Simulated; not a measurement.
**BHO (singlet): one geometry, many settings at distance O2–H3 = 3.307 Å**

What do other methods and options give for BHO (singlet) at this geometry, and how long do they take?

Program: an electronic-structure code, Gaussian basis. Level of theory: the settings change from run to run. These are calculated values, not measurements.

26 further runs of the same task are left out: 2 for a mislabelled method, 20 that didn't finish, 4 set aside as unsound or not needed.

## Step 1: What is computed

The geometry derives from a PBE0/def2-TZVP stationary point (not a proven minimum). One bond is set to the value named and the two fragments are kept rigid.

3 atoms, charge 0, spin multiplicity 1.

Atoms are counted from 1 here; the program's logs count them from 0.

Bond lengths: B1–O2 1.272 Å.

Coordinates:

```mol
BHO
  3D, bonds by distance, orders not assigned

  3  1  0  0  0  0  0  0  0  0999 V2000
    0.0000    0.0000   -1.9504 B   0  0
    0.0000    0.0000   -0.6783 O   0  0
    0.0000    0.0000    2.6287 H   0  0
  1  2  8  0
M  END
```

## Step 2: CCSD on RHF/def2-SVP

in.yaml

```yaml
crystal:
  periodic: [false, false, false]
  atoms:
    - {symbol: B, position_ang: [0.000000, 0.000000, -1.950381]}
    - {symbol: O, position_ang: [0.000000, 0.000000, -0.678310]}
    - {symbol: H, position_ang: [0.000000, 0.000000, 2.628690]}
basis:
  gaussian: {orbitals: def2-SVP, fitting: {mean_field: def2-universal-jkfit}}
magnetization: {spin_polarized: false}
correlation: {method: ccsd, electrons: outside_noble_gas}
```

On the command line:

```sh
dft run in.yaml --threads 1 --pin off --events-out ev --progress --plain --max-ram 2393MiB
```

Standard output, cut to the lines that bear on the results:

```text
Functional definition: HF
  name "HF"
  cite "Fock, Z. Phys. 61, 126 (1930) doi:10.1007/BF01340294"
  parent pbe
[...]
170 factors; integrals over basis functions are off by at most 6.5e-1 eV
[...]
mean field -2713.46670904 eV, -99.7180623033 hartree, gradient 8.9e-7 eV, S^2 0.000000; 5 other end points of the search recorded, 0 dependent functions left out; unrestricted orbitals would lower it
determinant -2713.46670904 eV, -99.7180623033 hartree, with singles and doubles -2724.38125753 eV, -100.1191645621 hartree
determinant -2713.16720667 eV, -99.7070557942 hartree, with singles and doubles -2724.25911428 eV, -100.1146758806 hartree
determinant -2710.93025879 eV, -99.6248494761 hartree, with no singles and doubles
determinant -2713.46670904 eV, -99.7180623033 hartree, with singles and doubles -2725.69643299 eV, -100.1674963691 hartree
determinant -2713.16720667 eV, -99.7070557942 hartree, with singles and doubles -2725.71705441 eV, -100.1682541921 hartree
[...]
unrestricted determinant -2719.19631674 eV, -99.9286215027 hartree, S^2 1.0913
2 core orbitals not correlated: weight in the atoms' cores, before any rotation towards them, 1.000 or more for the frozen orbitals, at most 0.000 for the correlated occupied ones
reference -2713.46670904 eV, -99.7180623033 hartree; 5, 5 occupied and 26, 26 virtual orbitals, 170 factors
second order -12.43007026 eV of doubles, -0.00000000 eV of singles
cycle   1  -8.59766928 eV  change    -1.8e0 eV  update   1.6e-1
[...]
cycle  21  -12.22972524 eV  change   -3.4e-6 eV  update   4.4e-7
WARN: the results are in doubt because among natural orbitals full CI differs from the method by -0.230 eV
Total energy: -2725.69643428 eV, -100.1674964164 hartree
In doubt: among natural orbitals full CI differs from the method by -0.230 eV
```

Wall time 0.81 s (1 thread of Intel Xeon Platinum 8488C, shared host).

From the report: correlation -12.2297 eV; T1 0.089; largest double amplitude 0.97. The program marks this result as in doubt; its last lines say why.

## Step 3: NEVPT2(4,7)/6-31G

in.yaml

```yaml
crystal:
  periodic: [false, false, false]
  atoms:
    - {symbol: B, position_ang: [0.000000, 0.000000, -1.950381]}
    - {symbol: O, position_ang: [0.000000, 0.000000, -0.678310]}
    - {symbol: H, position_ang: [0.000000, 0.000000, 2.628690]}
basis:
  gaussian: {orbitals: 6-31G}
correlation: {method: sc_nevpt2, electrons: valence, active_space: {window: {electrons: 4, orbitals: 7}, states: [{multiplicity: 1, weights: [1, 0.5]}, {multiplicity: 3, weights: [1]}], root: 0}}
scf: {lower_state_search: off}
```

Same command.

Standard output, cut to the lines that bear on the results:

```text
Functional definition: HF
  name "HF"
  cite "Fock, Z. Phys. 61, 126 (1930) doi:10.1007/BF01340294"
  parent pbe
[...]
386 factors; integrals over basis functions are off by at most 8.8e-8 eV
[...]
mean field -2714.34645685 eV, -99.7503924391 hartree, gradient 3.3e-6 eV, S^2 0.000000; 0 other end points of the search recorded, 0 dependent functions left out
reference -2714.34645685 eV, -99.7503924391 hartree; 7, 7 occupied and 13, 13 virtual orbitals, 386 factors
state -2720.94102245 eV, -99.9927382550 hartree
state -2718.56964266 eV, -99.9055916552 hartree
state -2720.94102245 eV, -99.9927382550 hartree; corrected -2725.02381757 eV, -100.1427782083 hartree
state -2718.56964266 eV, -99.9055916552 hartree; corrected -2721.95427196 eV, -100.0299744876 hartree
state -2720.94007346 eV, -99.9927033801 hartree
state -2720.94007346 eV, -99.9927033801 hartree; corrected -2725.02256935 eV, -100.1427323370 hartree
Total energy: -2725.02381757 eV, -100.1427782083 hartree
Checks for a lower state left out: stability, starts, cluster_reference, orbital_swaps, neighbouring_geometries, increment
```

Wall time 0.45 s (1 thread of Intel Xeon Platinum 8488C, shared host).

From the report: 135 determinants; active occupations (of the averaged states) 1.72, 1.17, 1.00, 0.09, 0.01, 0.01, 0.00.

## Step 4: CCSDT(Q)/B on UHF/STO-3G

in.yaml

```yaml
crystal:
  periodic: [false, false, false]
  atoms:
    - {symbol: B, position_ang: [0.000000, 0.000000, -1.950381]}
    - {symbol: O, position_ang: [0.000000, 0.000000, -0.678310]}
    - {symbol: H, position_ang: [0.000000, 0.000000, 2.628690]}
basis:
  gaussian: {orbitals: STO-3G}
magnetization: {spin_polarized: true, initial_magnetization: 0}
correlation: {method: ccsdt_q_b, electrons: all, diis_vectors: 12}
output: {forces: true}
```

The command is unchanged.

Standard output, cut to the lines that bear on the results:

```text
Functional definition: HF
  name "HF"
  cite "Fock, Z. Phys. 61, 126 (1930) doi:10.1007/BF01340294"
  parent pbe
[...]
165 factors; integrals over basis functions are off by at most 3.8e-8 eV
[...]
mean field -2683.85002635 eV, -98.6296692895 hartree, gradient 1.7e-6 eV, S^2 1.327419; 16 other end points of the search recorded, 0 dependent functions left out
determinant -2683.85002635 eV, -98.6296692895 hartree, with singles and doubles -2687.18551751 eV, -98.7522463286 hartree
determinant -2681.47827418 eV, -98.5425090049 hartree, with singles and doubles -2683.48256101 eV, -98.6161651871 hartree
determinant -2678.48628999 eV, -98.4325556139 hartree, with singles and doubles -2679.42900216 eV, -98.4671996472 hartree
determinant -2676.73419097 eV, -98.3681671625 hartree, with singles and doubles -2679.37593156 eV, -98.4652493385 hartree
determinant -2675.86700486 eV, -98.3362986606 hartree, with singles and doubles -2684.96135009 eV, -98.6705096838 hartree
reference -2683.85002635 eV, -98.6296692895 hartree; 7, 7 occupied and 4, 4 virtual orbitals, 165 factors
second order -2.71628309 eV of doubles, -0.00000000 eV of singles
cycle   1  -2.74324740 eV  change   -2.7e-2 eV  update   1.2e-1
[...]
cycle  26  -3.65617329 eV  change   -2.4e-7 eV  update   2.3e-7
perturbative correction 0.03040079 eV, 0.0011172083 hartree
[...]
Total energy: -2687.47579886 eV, -98.7629139714 hartree
Atom 0 at     0.000000     0.000000    -1.950381 Å, force     0.000000     0.000000     3.475478 eV/Å
Atom 1 at     0.000000     0.000000    -0.678310 Å, force     0.000000     0.000000    -3.476356 eV/Å
Atom 2 at     0.000000     0.000000     2.628690 Å, force     0.000000    -0.000000     0.000879 eV/Å
Dipole moment:    -0.000000    -0.000000    -0.207428 e Å
```

Wall time 7 s (1 thread of Intel Xeon Platinum 8488C, shared host); peak memory 0.26 GiB.

From the report: ⟨S²⟩ of the determinant 1.327 (pure singlet: 0.00); correlation -3.6258 eV; T1 0.054; largest double amplitude 0.14. The determinant is far from a pure spin state, so its energy mixes those of several spin states (harmless only where they are near-degenerate, as at dissociation).

## Step 5: CCSDTQ on RHF/STO-3G

Changes to in.yaml since step 4:

```diff
@@ -8,4 +8,3 @@
   gaussian: {orbitals: STO-3G}
-magnetization: {spin_polarized: true, initial_magnetization: 0}
-correlation: {method: ccsdt_q_b, electrons: all, diis_vectors: 12}
-output: {forces: true}
+magnetization: {spin_polarized: false}
+correlation: {method: ccsdtq, electrons: outside_noble_gas}
```

Same command.

Standard output, cut to the lines that bear on the results:

```text
Functional definition: HF
  name "HF"
  cite "Fock, Z. Phys. 61, 126 (1930) doi:10.1007/BF01340294"
  parent pbe
[...]
165 factors; integrals over basis functions are off by at most 3.8e-8 eV
[...]
mean field -2675.86700486 eV, -98.3362986606 hartree, gradient 2.5e-6 eV, S^2 0.000000; 3 other end points of the search recorded, 0 dependent functions left out; unrestricted orbitals would lower it
determinant -2675.86700486 eV, -98.3362986606 hartree, with singles and doubles -2684.95135975 eV, -98.6701425455 hartree
determinant -2675.66820527 eV, -98.3289929105 hartree, with singles and doubles -2684.91683467 eV, -98.6688737723 hartree
determinant -2675.86700486 eV, -98.3362986606 hartree, with singles and doubles -2686.90021387 eV, -98.7417616133 hartree
determinant -2675.66820527 eV, -98.3289929105 hartree, with singles and doubles -2686.92743188 eV, -98.7427618569 hartree
[...]
unrestricted determinant -2683.85002635 eV, -98.6296692894 hartree, S^2 1.3274
2 core orbitals not correlated: weight in the atoms' cores, before any rotation towards them, 1.000 or more for the frozen orbitals, at most 0.000 for the correlated occupied ones
reference -2675.66820527 eV, -98.3289929105 hartree; 5, 5 occupied and 4, 4 virtual orbitals, 165 factors
second order -13.80148507 eV of doubles, -0.00000000 eV of singles
cycle   1  -5.35863818 eV  change    -1.9e0 eV  update   1.8e-1
[...]
cycle  31  -11.80075212 eV  change    6.3e-7 eV  update   4.4e-8
WARN: these amplitudes may be one of several solutions (largest doubles amplitude 1.03, level shift 19.66 eV)
Total energy: -2687.46895738 eV, -98.7626625519 hartree
```

Wall time 2.6 s (1 thread of Intel Xeon Platinum 8488C, shared host).

From the report: correlation -11.8008 eV; T1 0.052; largest double amplitude 1.03. The report flags that the cluster equations may have other roots.

## Step 6: CCSDT(Q)/B on UHF/cc-pVDZ

Changes to in.yaml since step 5:

```diff
@@ -7,4 +7,4 @@
 basis:
-  gaussian: {orbitals: STO-3G}
-magnetization: {spin_polarized: false}
-correlation: {method: ccsdtq, electrons: outside_noble_gas}
+  gaussian: {orbitals: cc-pVDZ}
+magnetization: {spin_polarized: true, initial_magnetization: 0}
+correlation: {method: ccsdt_q_b, electrons: outside_noble_gas}
```

Same command.

Standard output, cut to the lines that bear on the results:

```text
Functional definition: HF
  name "HF"
  cite "Fock, Z. Phys. 61, 126 (1930) doi:10.1007/BF01340294"
  parent pbe
[...]
529 factors; integrals over basis functions are off by at most 1.5e-7 eV
[...]
mean field -2721.54081379 eV, -100.0147801803 hartree, gradient 2.4e-6 eV, S^2 1.085234; 10 other end points of the search recorded, 0 dependent functions left out
determinant -2721.54081379 eV, -100.0147801803 hartree, with singles and doubles -2728.37530208 eV, -100.2659429921 hartree
determinant -2719.60885144 eV, -99.9437818734 hartree, with singles and doubles -2725.62126867 eV, -100.1647341312 hartree
determinant -2715.79632896 eV, -99.8036742564 hartree, with singles and doubles -2726.74097285 eV, -100.2058825007 hartree
2 core orbitals not correlated: weight in the atoms' cores, before any rotation towards them, 1.000 or more for the frozen orbitals, at most 0.000 for the correlated occupied ones
reference -2721.54081379 eV, -100.0147801803 hartree; 5, 5 occupied and 26, 26 virtual orbitals, 529 factors
second order -6.72495321 eV of doubles, -0.00000000 eV of singles
cycle   1  -6.39602156 eV  change    3.3e-1 eV  update   1.2e-1
[...]
cycle  28  -7.15874256 eV  change    8.2e-7 eV  update   7.6e-7
perturbative correction -0.02584310 eV, -0.0009497163 hartree
Total energy: -2728.72539945 eV, -100.2788088333 hartree
```

It took 9.5 s on 1 thread of Intel Xeon Platinum 8488C, shared host.

From the report: ⟨S²⟩ of the determinant 1.085 (pure singlet: 0.00); correlation -7.1846 eV; T1 0.038; largest double amplitude 0.08. The determinant is far from a pure spin state, so its energy mixes those of several spin states (harmless only where they are near-degenerate, as at dissociation).

[end of part 1 of 2]
